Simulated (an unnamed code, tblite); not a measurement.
## Zinc-blende CuCl, band gap

Reference value: 3.39 eV (measured, 2 K, zero-point motion not removed; as tabulated in arXiv:1206.3780).

```json
[
 {"level (code)": "IPEA1-xTB (tblite)", "value (eV)": "3.89", "cell (Å³/atom)": "22.09", "difference (eV)": "+0.50"},
 {"level (code)": "LDA (unnamed code)", "value (eV)": "0.39 (direct)", "cell (Å³/atom)": "19.84", "difference (eV)": "-3.00"},
 {"level (code)": "PBE (unnamed code)", "value (eV)": "0.54 (direct)", "cell (Å³/atom)": "19.84", "difference (eV)": "-2.85"},
 {"level (code)": "PBEsol (unnamed code)", "value (eV)": "0.42 (direct)", "cell (Å³/atom)": "19.84", "difference (eV)": "-2.97"},
 {"level (code)": "RPBE (unnamed code)", "value (eV)": "0.68 (direct)", "cell (Å³/atom)": "19.84", "difference (eV)": "-2.71"},
 {"level (code)": "PBE-D3(BJ) (unnamed code)", "value (eV)": "0.62 (direct)", "cell (Å³/atom)": "18.99", "difference (eV)": "-2.77"},
 {"level (code)": "rVV10 (unnamed code)", "value (eV)": "0.32 (direct)", "cell (Å³/atom)": "19.98", "difference (eV)": "-3.07"},
 {"level (code)": "HSE06 (unnamed code)", "value (eV)": "2.37 (direct)", "cell (Å³/atom)": "19.84", "difference (eV)": "-1.02"},
 {"level (code)": "Hartree–Fock (unnamed code)", "value (eV)": "11.06 (direct)", "cell (Å³/atom)": "19.84", "difference (eV)": "+7.67"}
]
```

Leaving aside IPEA1-xTB (doubt noted below): Closest of the ranked levels: HSE06 (-1.02 eV). Farthest off among them: Hartree–Fock (+7.67 eV). No ranked level lands within 0.5 eV. Even the nearest is off by 1.02 eV.

Density-functional gaps are differences of (generalised) Kohn–Sham levels of a static lattice; semilocal ones lie below quasiparticle gaps as a rule. Measured gaps hold zero-point and thermal shifts unless a correction is named.  IPEA1-xTB: the gap is read on the k mesh or supercell of the run alone and can be too large. IPEA1-xTB: this parameter set was refitted to ionisation energies, not structures. Values are at the measured cell; IPEA1-xTB at the level's own equilibrium cell; PBE-D3(BJ) at the level's own relaxed cell; rVV10 at the level's own equilibrium cell. Cutoffs and k meshes differ between the levels. The unnamed code's density-functional and Hartree–Fock values are scalar-relativistic unless marked +SOC, with PAW data made under PBE.

Differences are worked out from the printed values.

The unnamed code is a quantum-chemistry and plane-wave program.
